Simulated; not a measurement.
**Question.** MgS (rock salt, space group No. 225) is relaxed with plane-wave PAW PBE. What lattice parameters of the conventional cell result?

**Answer.** a = 5.230 Å.

**Question.** Is it a metal or does it have a gap at this level?

**Answer.** A gap of 2.76 eV, indirect.

Measured, for comparison: a (Å) 5.188 [static lattice; 0 K; as given in Tamar Goldzak, Xiao Wang, Hong-Zhou Ye et al., The Journal of Chemical Physics (2022), arXiv:2208.04865] against 5.230. The calculation is for a static lattice.

Space group Fm-3m (rock salt). Symmetry was held in the PBE relaxation.

Potentials: the earlier of the program's two PAW sets.
